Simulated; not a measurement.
# SiCl (quartet): PBE, r2SCAN, PBE0, B3LYP, wB97M-V, B2PLYP over vertical spin and charge gaps, cc-pVDZ

How well do these functionals follow the top wave-function level for SiCl (quartet) over vertical spin and charge gaps?

Method: cc-pVDZ, all electrons in the functionals, frozen cores in the correlation of double hybrids and RPA; program: unnamed code, Gaussian basis.

To be run: PBE, r2SCAN, PBE0, B3LYP, wB97M-V, B2PLYP, at charge 0, quartet; charge 0, doublet; charge 0, sextet; charge 1, triplet; charge 1, quintet.

10 further runs of the same task are left out: 3 for a known fault of the program, 2 that didn't finish, 5 set aside as unsound or not needed.

## Step 1: The system

The geometry is a PBE0/def2-TZVP stationary point (not a proven minimum).

2 atoms, charge 0, spin multiplicity 4.

Atoms are counted from 1 here; the program's logs count them from 0.

Bond lengths: Si1–Cl2 2.058 Å.

Geometry (Å):

```xyz
2
ClSi
Si    0.0000    0.0000    0.0000
Cl    0.0000    0.0000    2.0579
```

No dispersion term is added; wB97M-V holds VV10 nonlocal correlation. B3LYP takes the VWN-RPA correlation.

The geometry shown and the zero of energy belong to the point charge 0, quartet. The yardstick, UCCSDTQ, and other wave-function levels (R restricted, U unrestricted, valence and pair active spaces) come from earlier runs.

## Step 2: PBE, charge 0, quartet

Contents of in.yaml:

```yaml
crystal:
  periodic: [false, false, false]
  atoms:
    - {symbol: Si, position_ang: [0.000000, 0.000000, 0.000000]}
    - {symbol: Cl, position_ang: [0.000000, 0.000000, 2.057900]}
basis:
  gaussian: {orbitals: cc-pVDZ}
magnetization: {spin_polarized: true, initial_magnetization: 3}
hamiltonian: {xc: {name: PBE}}
output: {orbitals: {seedname: orbitals}}
```

Run with:

```
$ dft run in.yaml --threads 1 --pin off --events-out ev --progress --plain --max-ram 4096MiB --backend cpu
```

The log of the run, shortened:

```text
Functional definition: PBE
  name "PBE"
  cite "Perdew, Burke & Ernzerhof, Phys. Rev. Lett. 77, 3865 (1996) doi:10.1103/PhysRevLett.77.3865"
  parent pbe
[...]
379 factors; integrals over basis functions are off by at most 1.0e-3 eV
[...]
mean field -20387.27257252 eV, -749.2184480505 hartree, gradient 5.1e-6 eV, S^2 3.750957; 3 other end points of the search recorded, 0 dependent functions left out
reference -20387.27259788 eV, -749.2184489822 hartree; 17, 14 occupied and 19, 22 virtual orbitals, 379 factors
Total energy: -20387.27259788 eV, -749.2184489822 hartree
```

It took 0.94 s on 1 thread of AMD EPYC 7R13, shared host.

From the report: ⟨S²⟩ of the determinant 3.751 (pure quartet: 3.75).

## Step 3: PBE, charge 0, doublet

in.yaml, as its differences from that of step 2:

```diff
@@ -7,3 +7,3 @@
   gaussian: {orbitals: cc-pVDZ}
-magnetization: {spin_polarized: true, initial_magnetization: 3}
+magnetization: {spin_polarized: true, initial_magnetization: 1}
 hamiltonian: {xc: {name: PBE}}
```

Same command.

The log of the run, shortened:

```text
Functional definition: PBE
  name "PBE"
  cite "Perdew, Burke & Ernzerhof, Phys. Rev. Lett. 77, 3865 (1996) doi:10.1103/PhysRevLett.77.3865"
  parent pbe
[...]
379 factors; integrals over basis functions are off by at most 1.0e-3 eV
[...]
mean field -20390.30553400 eV, -749.3299073292 hartree, gradient 1.5e-5 eV, S^2 0.753995; 1 other end points of the search recorded, 0 dependent functions left out
reference -20390.30555802 eV, -749.3299082116 hartree; 16, 15 occupied and 20, 21 virtual orbitals, 379 factors
Total energy: -20390.30555802 eV, -749.3299082116 hartree
```

Wall time 0.72 s (1 thread of AMD EPYC 7R13, shared host).

From the report: ⟨S²⟩ of the determinant 0.754 (pure doublet: 0.75).

From charge 0, quartet: -3.033 eV.

## Step 4: PBE, charge 0, sextet

in.yaml, as its differences from that of step 3:

```diff
@@ -7,3 +7,3 @@
   gaussian: {orbitals: cc-pVDZ}
-magnetization: {spin_polarized: true, initial_magnetization: 1}
+magnetization: {spin_polarized: true, initial_magnetization: 5}
 hamiltonian: {xc: {name: PBE}}
```

Same command.

The log of the run, shortened:

```text
Functional definition: PBE
  name "PBE"
  cite "Perdew, Burke & Ernzerhof, Phys. Rev. Lett. 77, 3865 (1996) doi:10.1103/PhysRevLett.77.3865"
  parent pbe
[...]
379 factors; integrals over basis functions are off by at most 1.0e-3 eV
[...]
mean field -20379.45495328 eV, -748.9311558424 hartree, gradient 3.9e-6 eV, S^2 8.751825; 1 other end points of the search recorded, 0 dependent functions left out
reference -20379.45497710 eV, -748.9311567177 hartree; 18, 13 occupied and 18, 23 virtual orbitals, 379 factors
Total energy: -20379.45497710 eV, -748.9311567177 hartree
```

Run time: 0.7 s. Hardware: 1 thread of AMD EPYC 7R13, shared host.

From the report: ⟨S²⟩ of the determinant 8.752 (pure sextet: 8.75).

From charge 0, quartet: +7.818 eV.

## Step 5: PBE, charge 1, triplet

in.yaml, as its differences from that of step 4:

```diff
@@ -7,3 +7,4 @@
   gaussian: {orbitals: cc-pVDZ}
-magnetization: {spin_polarized: true, initial_magnetization: 5}
+total_charge: 1
+magnetization: {spin_polarized: true, initial_magnetization: 2}
 hamiltonian: {xc: {name: PBE}}
```

The command is unchanged.

The log of the run, shortened:

```text
Functional definition: PBE
  name "PBE"
  cite "Perdew, Burke & Ernzerhof, Phys. Rev. Lett. 77, 3865 (1996) doi:10.1103/PhysRevLett.77.3865"
  parent pbe
[...]
379 factors; integrals over basis functions are off by at most 1.0e-3 eV
[...]
mean field -20379.23855744 eV, -748.9232034421 hartree, gradient 3.2e-5 eV, S^2 2.004376; 10 other end points of the search recorded, 0 dependent functions left out
reference -20379.23858433 eV, -748.9232044299 hartree; 16, 14 occupied and 20, 22 virtual orbitals, 379 factors
Total energy: -20379.23858433 eV, -748.9232044299 hartree
```

It took 2.2 s on 1 thread of AMD EPYC 7R13, shared host.

From the report: ⟨S²⟩ of the determinant 2.004 (pure triplet: 2.00).

From charge 0, quartet: +8.034 eV.

## Step 6: PBE, charge 1, quintet

in.yaml, as its differences from that of step 5:

```diff
@@ -8,3 +8,3 @@
 total_charge: 1
-magnetization: {spin_polarized: true, initial_magnetization: 2}
+magnetization: {spin_polarized: true, initial_magnetization: 4}
 hamiltonian: {xc: {name: PBE}}
```

The command is unchanged.

The log of the run, shortened:

```text
Functional definition: PBE
  name "PBE"
  cite "Perdew, Burke & Ernzerhof, Phys. Rev. Lett. 77, 3865 (1996) doi:10.1103/PhysRevLett.77.3865"
  parent pbe
[...]
379 factors; integrals over basis functions are off by at most 1.0e-3 eV
[...]
mean field -20374.60314225 eV, -748.7528550757 hartree, gradient 3.9e-5 eV, S^2 6.002188; 1 other end points of the search recorded, 0 dependent functions left out
reference -20374.60317045 eV, -748.7528561120 hartree; 17, 13 occupied and 19, 23 virtual orbitals, 379 factors
Total energy: -20374.60317045 eV, -748.7528561120 hartree
```

Wall time 0.67 s (1 thread of AMD EPYC 7R13, shared host).

From the report: ⟨S²⟩ of the determinant 6.002 (pure quintet: 6.00).

From charge 0, quartet: +12.669 eV.

## Step 7: r2SCAN, charge 0, quartet

Contents of in.yaml:

```yaml
crystal:
  periodic: [false, false, false]
  atoms:
    - {symbol: Si, position_ang: [0.000000, 0.000000, 0.000000]}
    - {symbol: Cl, position_ang: [0.000000, 0.000000, 2.057900]}
basis:
  gaussian: {orbitals: cc-pVDZ}
magnetization: {spin_polarized: true, initial_magnetization: 3}
hamiltonian: {xc: {name: r2SCAN}}
output: {forces: true}
```

The command is unchanged.

The log of the run, shortened:

```text
Functional definition: r2SCAN
  name "r2SCAN"
  cite "Furness, Kaplan, Ning, Perdew & Sun, J. Phys. Chem. Lett. 11, 8208 (2020) doi:10.1021/acs.jpclett.0c02405"
  cite "Furness, Kaplan, Ning, Perdew & Sun, J. Phys. Chem. Lett. 11, 9248 (2020) doi:10.1021/acs.jpclett.0c03077"
  parent r2scan
[...]
379 factors; integrals over basis functions are off by at most 1.0e-3 eV
[...]
mean field -20395.07709248 eV, -749.5052588689 hartree, gradient 3.0e-5 eV, S^2 3.752313; 0 other end points of the search recorded, 0 dependent functions left out
[...]
reference -20395.07710013 eV, -749.5052591499 hartree; 17, 14 occupied and 19, 22 virtual orbitals, 379 factors
Total energy: -20395.07710013 eV, -749.5052591499 hartree
Atom 0 at     0.000000     0.000000     0.000000 Å, force     0.000000     0.000000    -0.608037 eV/Å
Atom 1 at     0.000000     0.000000     2.057900 Å, force    -0.000000     0.000000     0.608037 eV/Å
Dipole moment:     0.000000    -0.000000    -0.222742 e Å
```

It took 1.4 s on 1 thread of AMD EPYC 7R13, shared host.

From the report: ⟨S²⟩ of the determinant 3.752 (pure quartet: 3.75).

## Step 8: r2SCAN, charge 0, doublet

in.yaml, as its differences from that of step 7:

```diff
@@ -7,4 +7,3 @@
   gaussian: {orbitals: cc-pVDZ}
-magnetization: {spin_polarized: true, initial_magnetization: 3}
+magnetization: {spin_polarized: true, initial_magnetization: 1}
 hamiltonian: {xc: {name: r2SCAN}}
-output: {forces: true}
```

Launched as before.

The log of the run, shortened:

```text
Functional definition: r2SCAN
  name "r2SCAN"
  cite "Furness, Kaplan, Ning, Perdew & Sun, J. Phys. Chem. Lett. 11, 8208 (2020) doi:10.1021/acs.jpclett.0c02405"
  cite "Furness, Kaplan, Ning, Perdew & Sun, J. Phys. Chem. Lett. 11, 9248 (2020) doi:10.1021/acs.jpclett.0c03077"
  parent r2scan
[...]
379 factors; integrals over basis functions are off by at most 1.0e-3 eV
[...]
mean field -20397.80001325 eV, -749.6053243614 hartree, gradient 5.1e-5 eV, S^2 0.757797; 1 other end points of the search recorded, 0 dependent functions left out
reference -20397.80002059 eV, -749.6053246311 hartree; 16, 15 occupied and 20, 21 virtual orbitals, 379 factors
Total energy: -20397.80002059 eV, -749.6053246311 hartree
```

It took 1.7 s on 1 thread of AMD EPYC 7R13, shared host.

From the report: ⟨S²⟩ of the determinant 0.758 (pure doublet: 0.75).

From charge 0, quartet: -2.723 eV.

## Step 9: r2SCAN, charge 0, sextet

in.yaml, as its differences from that of step 8:

```diff
@@ -7,3 +7,4 @@
   gaussian: {orbitals: cc-pVDZ}
-magnetization: {spin_polarized: true, initial_magnetization: 1}
+magnetization: {spin_polarized: true, initial_magnetization: 5}
 hamiltonian: {xc: {name: r2SCAN}}
+output: {forces: true}
```

Same command.

The log of the run, shortened:

```text
Functional definition: r2SCAN
  name "r2SCAN"
  cite "Furness, Kaplan, Ning, Perdew & Sun, J. Phys. Chem. Lett. 11, 8208 (2020) doi:10.1021/acs.jpclett.0c02405"
  cite "Furness, Kaplan, Ning, Perdew & Sun, J. Phys. Chem. Lett. 11, 9248 (2020) doi:10.1021/acs.jpclett.0c03077"
  parent r2scan
[...]
379 factors; integrals over basis functions are off by at most 1.0e-3 eV
[...]
mean field -20387.34820783 eV, -749.2212275970 hartree, gradient 1.7e-5 eV, S^2 8.754256; 1 other end points of the search recorded, 0 dependent functions left out
[...]
reference -20387.34821574 eV, -749.2212278874 hartree; 18, 13 occupied and 18, 23 virtual orbitals, 379 factors
Total energy: -20387.34821574 eV, -749.2212278874 hartree
Atom 0 at     0.000000     0.000000     0.000000 Å, force    -0.000000     0.000000    -8.551787 eV/Å
Atom 1 at     0.000000     0.000000     2.057900 Å, force     0.000000    -0.000000     8.551787 eV/Å
Dipole moment:     0.000000    -0.000000     0.768364 e Å
```

It took 1.8 s on 1 thread of AMD EPYC 7R13, shared host.

From the report: ⟨S²⟩ of the determinant 8.754 (pure sextet: 8.75).

From charge 0, quartet: +7.729 eV.

## Step 10: r2SCAN, charge 1, triplet

in.yaml, as its differences from that of step 9:

```diff
@@ -7,3 +7,4 @@
   gaussian: {orbitals: cc-pVDZ}
-magnetization: {spin_polarized: true, initial_magnetization: 5}
+total_charge: 1
+magnetization: {spin_polarized: true, initial_magnetization: 2}
 hamiltonian: {xc: {name: r2SCAN}}
```

The command is unchanged.

The log of the run, shortened:

```text
Functional definition: r2SCAN
  name "r2SCAN"
  cite "Furness, Kaplan, Ning, Perdew & Sun, J. Phys. Chem. Lett. 11, 8208 (2020) doi:10.1021/acs.jpclett.0c02405"
  cite "Furness, Kaplan, Ning, Perdew & Sun, J. Phys. Chem. Lett. 11, 9248 (2020) doi:10.1021/acs.jpclett.0c03077"
  parent r2scan
[...]
379 factors; integrals over basis functions are off by at most 1.0e-3 eV
[...]
mean field -20386.75490076 eV, -749.1994239641 hartree, gradient 8.2e-6 eV, S^2 2.005951; 8 other end points of the search recorded, 0 dependent functions left out
[...]
reference -20386.75490902 eV, -749.1994242677 hartree; 16, 14 occupied and 20, 22 virtual orbitals, 379 factors
Total energy: -20386.75490902 eV, -749.1994242677 hartree
Atom 0 at     0.000000     0.000000     0.000000 Å, force     0.000000    -0.000000     0.876839 eV/Å
Atom 1 at     0.000000     0.000000     2.057900 Å, force    -0.000000     0.000000    -0.876839 eV/Å
Dipole moment:     0.000000    -0.000000    -0.856039 e Å
```

It took 5.5 s on 1 thread of AMD EPYC 7R13, shared host.

From the report: ⟨S²⟩ of the determinant 2.006 (pure triplet: 2.00).

From charge 0, quartet: +8.322 eV.

## Step 11: r2SCAN, charge 1, quintet

in.yaml, as its differences from that of step 10:

```diff
@@ -8,3 +8,3 @@
 total_charge: 1
-magnetization: {spin_polarized: true, initial_magnetization: 2}
+magnetization: {spin_polarized: true, initial_magnetization: 4}
 hamiltonian: {xc: {name: r2SCAN}}
```

Same command.

The log of the run, shortened:

```text
Functional definition: r2SCAN
  name "r2SCAN"
  cite "Furness, Kaplan, Ning, Perdew & Sun, J. Phys. Chem. Lett. 11, 8208 (2020) doi:10.1021/acs.jpclett.0c02405"
  cite "Furness, Kaplan, Ning, Perdew & Sun, J. Phys. Chem. Lett. 11, 9248 (2020) doi:10.1021/acs.jpclett.0c03077"
  parent r2scan
[...]
379 factors; integrals over basis functions are off by at most 1.0e-3 eV
[...]
mean field -20382.43178483 eV, -749.0405523842 hartree, gradient 5.7e-5 eV, S^2 6.004634; 1 other end points of the search recorded, 0 dependent functions left out
[...]
reference -20382.43179300 eV, -749.0405526843 hartree; 17, 13 occupied and 19, 23 virtual orbitals, 379 factors
Total energy: -20382.43179300 eV, -749.0405526843 hartree
Atom 0 at     0.000000     0.000000     0.000000 Å, force     0.000000     0.000000    -3.505778 eV/Å
Atom 1 at     0.000000     0.000000     2.057900 Å, force    -0.000000    -0.000000     3.505778 eV/Å
Dipole moment:     0.000000    -0.000000    -0.061040 e Å
```

Wall time 1.8 s (1 thread of AMD EPYC 7R13, shared host).

From the report: ⟨S²⟩ of the determinant 6.005 (pure quintet: 6.00).

From charge 0, quartet: +12.645 eV.

## Step 12: PBE0, charge 0, quartet

Contents of in.yaml:

```yaml
crystal:
  periodic: [false, false, false]
  atoms:
    - {symbol: Si, position_ang: [0.000000, 0.000000, 0.000000]}
    - {symbol: Cl, position_ang: [0.000000, 0.000000, 2.057900]}
basis:
  gaussian: {orbitals: cc-pVDZ}
magnetization: {spin_polarized: true, initial_magnetization: 3}
hamiltonian: {xc: {name: PBE0}}
output: {forces: true, orbitals: {seedname: orbitals}}
```

The command is unchanged.

The log of the run, shortened:

```text
Functional definition: PBE0
  name "PBE0"
  cite "Adamo & Barone, J. Chem. Phys. 110, 6158 (1999) doi:10.1063/1.478522"
  cite "Perdew, Burke & Ernzerhof, Phys. Rev. Lett. 77, 3865 (1996) doi:10.1103/PhysRevLett.77.3865"
  parent pbe
[...]
379 factors; integrals over basis functions are off by at most 1.0e-3 eV
[...]
mean field -20389.07859427 eV, -749.2848181256 hartree, gradient 2.5e-5 eV, S^2 3.751550; 0 other end points of the search recorded, 0 dependent functions left out
[...]
reference -20389.07861341 eV, -749.2848188289 hartree; 17, 14 occupied and 19, 22 virtual orbitals, 379 factors
Total energy: -20389.07861341 eV, -749.2848188289 hartree
Atom 0 at     0.000000     0.000000     0.000000 Å, force    -0.000000     0.000000    -0.651975 eV/Å
Atom 1 at     0.000000     0.000000     2.057900 Å, force     0.000000     0.000000     0.651975 eV/Å
Dipole moment:     0.000000    -0.000000    -0.200609 e Å
```

Wall time 0.85 s (1 thread of AMD EPYC 7R13, shared host).

From the report: ⟨S²⟩ of the determinant 3.752 (pure quartet: 3.75).

## Step 13: PBE0, charge 0, doublet

Contents of in.yaml:

```yaml
crystal:
  periodic: [false, false, false]
  atoms:
    - {symbol: Si, position_ang: [0.000000, 0.000000, 0.000000]}
    - {symbol: Cl, position_ang: [0.000000, 0.000000, 2.057900]}
basis:
  gaussian: {orbitals: cc-pVDZ}
magnetization: {spin_polarized: true, initial_magnetization: 1}
hamiltonian: {xc: {name: PBE0}}
output: {orbitals: {seedname: orbitals}}
```

Same command.

The log of the run, shortened:

```text
Functional definition: PBE0
  name "PBE0"
  cite "Adamo & Barone, J. Chem. Phys. 110, 6158 (1999) doi:10.1063/1.478522"
  cite "Perdew, Burke & Ernzerhof, Phys. Rev. Lett. 77, 3865 (1996) doi:10.1103/PhysRevLett.77.3865"
  parent pbe
[...]
379 factors; integrals over basis functions are off by at most 1.0e-3 eV
[...]
mean field -20392.02820274 eV, -749.3932142375 hartree, gradient 2.5e-5 eV, S^2 0.755767; 0 other end points of the search recorded, 0 dependent functions left out
reference -20392.02822081 eV, -749.3932149017 hartree; 16, 15 occupied and 20, 21 virtual orbitals, 379 factors
Total energy: -20392.02822081 eV, -749.3932149017 hartree
```

Wall time 0.79 s (1 thread of AMD EPYC 7R13, shared host).

From the report: ⟨S²⟩ of the determinant 0.756 (pure doublet: 0.75).

From charge 0, quartet: -2.950 eV.

## Step 14: PBE0, charge 0, sextet

Contents of in.yaml:

```yaml
crystal:
  periodic: [false, false, false]
  atoms:
    - {symbol: Si, position_ang: [0.000000, 0.000000, 0.000000]}
    - {symbol: Cl, position_ang: [0.000000, 0.000000, 2.057900]}
basis:
  gaussian: {orbitals: cc-pVDZ}
magnetization: {spin_polarized: true, initial_magnetization: 5}
hamiltonian: {xc: {name: PBE0}}
output: {forces: true, orbitals: {seedname: orbitals}}
```

Same command.

The log of the run, shortened:

```text
Functional definition: PBE0
  name "PBE0"
  cite "Adamo & Barone, J. Chem. Phys. 110, 6158 (1999) doi:10.1063/1.478522"
  cite "Perdew, Burke & Ernzerhof, Phys. Rev. Lett. 77, 3865 (1996) doi:10.1103/PhysRevLett.77.3865"
  parent pbe
[...]
379 factors; integrals over basis functions are off by at most 1.0e-3 eV
[...]
mean field -20381.34054718 eV, -749.0004501402 hartree, gradient 1.7e-5 eV, S^2 8.752824; 0 other end points of the search recorded, 0 dependent functions left out
[...]
reference -20381.34056508 eV, -749.0004507978 hartree; 18, 13 occupied and 18, 23 virtual orbitals, 379 factors
Total energy: -20381.34056508 eV, -749.0004507978 hartree
Atom 0 at     0.000000     0.000000     0.000000 Å, force    -0.000000     0.000000    -8.326700 eV/Å
Atom 1 at     0.000000     0.000000     2.057900 Å, force     0.000000    -0.000000     8.326700 eV/Å
Dipole moment:     0.000000    -0.000000     0.787037 e Å
```

Run time: 0.85 s. Hardware: 1 thread of AMD EPYC 7R13, shared host.

From the report: ⟨S²⟩ of the determinant 8.753 (pure sextet: 8.75).

From charge 0, quartet: +7.738 eV.

## Step 15: PBE0, charge 1, triplet

in.yaml, as its differences from that of step 14:

```diff
@@ -7,3 +7,4 @@
   gaussian: {orbitals: cc-pVDZ}
-magnetization: {spin_polarized: true, initial_magnetization: 5}
+total_charge: 1
+magnetization: {spin_polarized: true, initial_magnetization: 2}
 hamiltonian: {xc: {name: PBE0}}
```

The command is unchanged.

The log of the run, shortened:

```text
Functional definition: PBE0
  name "PBE0"
  cite "Adamo & Barone, J. Chem. Phys. 110, 6158 (1999) doi:10.1063/1.478522"
  cite "Perdew, Burke & Ernzerhof, Phys. Rev. Lett. 77, 3865 (1996) doi:10.1103/PhysRevLett.77.3865"
  parent pbe
[...]
379 factors; integrals over basis functions are off by at most 1.0e-3 eV
[...]
mean field -20380.87429809 eV, -748.9833158020 hartree, gradient 9.3e-6 eV, S^2 2.005704; 1 other end points of the search recorded, 0 dependent functions left out
[...]
reference -20380.87431836 eV, -748.9833165469 hartree; 16, 14 occupied and 20, 22 virtual orbitals, 379 factors
Total energy: -20380.87431836 eV, -748.9833165469 hartree
Atom 0 at     0.000000     0.000000     0.000000 Å, force     0.000000     0.000000     0.735747 eV/Å
Atom 1 at     0.000000     0.000000     2.057900 Å, force    -0.000000    -0.000000    -0.735747 eV/Å
Dipole moment:     0.000000    -0.000000    -0.842299 e Å
```

Run time: 0.97 s. Hardware: 1 thread of AMD EPYC 7R13, shared host.

From the report: ⟨S²⟩ of the determinant 2.006 (pure triplet: 2.00).

From charge 0, quartet: +8.204 eV.

Orbitals, density, ELF and potential are computed afterwards from the orbital file.

Frontier orbitals at PBE0/cc-pVDZ (alpha spin), with the share of their density that lies nearest to each atom:

```tsv
orbital	energy (eV)	lies on
HOMO	-12.78	Si1 86 %; Cl2 14 %
LUMO	-10.54	Si1 88 %; Cl2 12 %
```

ELF in a plane through or near 2 of the atoms.

Ten even steps from '0' (0.00) to '9' (0.98):
```
0000000111100000000000000000
0000013455420000000000000000
0000146888741000011110000000
0000378999862000234432000000
0001479999973111355542100000
0001689999985223678864200000
0012689999886446899986310000
0001589832125567888987410000
0001367213512677322487410000
0001354167850776184167410000
0001354167760776284267410000
0001366324622677322387410000
0001589743235567888987410000
0012689998876446889986310000
0001689999985223678864200000
0001489999973111355542100000
0000368999862000234432000000
0000136888741000011110000000
0000012455420000000000000000
0000000111100000000000000000
```
The map spans 7.3 Å across and 5.2 Å up, centred on the molecule. Atoms in the plane (x, y in Å): Si1 (-1.0, 0.0), Cl2 (1.0, 0.0).

On the surface of density 0.002 e/bohr³ the electrostatic potential runs from 4.82 V near Cl2 to 9.33 V near Si1.

The spin density lies nearest to Si1 81 %; Cl2 19 %.

## Step 16: PBE0, charge 1, quintet

in.yaml, as its differences from that of step 15:

```diff
@@ -8,3 +8,3 @@
 total_charge: 1
-magnetization: {spin_polarized: true, initial_magnetization: 2}
+magnetization: {spin_polarized: true, initial_magnetization: 4}
 hamiltonian: {xc: {name: PBE0}}
```

Launched as before.

The log of the run, shortened:

```text
Functional definition: PBE0
  name "PBE0"
  cite "Adamo & Barone, J. Chem. Phys. 110, 6158 (1999) doi:10.1063/1.478522"
  cite "Perdew, Burke & Ernzerhof, Phys. Rev. Lett. 77, 3865 (1996) doi:10.1103/PhysRevLett.77.3865"
  parent pbe
[...]
379 factors; integrals over basis functions are off by at most 1.0e-3 eV
[...]
mean field -20376.46477831 eV, -748.8212689390 hartree, gradient 3.4e-5 eV, S^2 6.003028; 0 other end points of the search recorded, 0 dependent functions left out
[...]
reference -20376.46479958 eV, -748.8212697205 hartree; 17, 13 occupied and 19, 23 virtual orbitals, 379 factors
Total energy: -20376.46479958 eV, -748.8212697205 hartree
Atom 0 at     0.000000     0.000000     0.000000 Å, force    -0.000000     0.000000    -3.430560 eV/Å
Atom 1 at     0.000000     0.000000     2.057900 Å, force     0.000000    -0.000000     3.430560 eV/Å
Dipole moment:     0.000000    -0.000000    -0.043850 e Å
```

Wall time 0.81 s (1 thread of AMD EPYC 7R13, shared host).

From the report: ⟨S²⟩ of the determinant 6.003 (pure quintet: 6.00).

From charge 0, quartet: +12.614 eV.

(Part 1 of 3 ends here.)
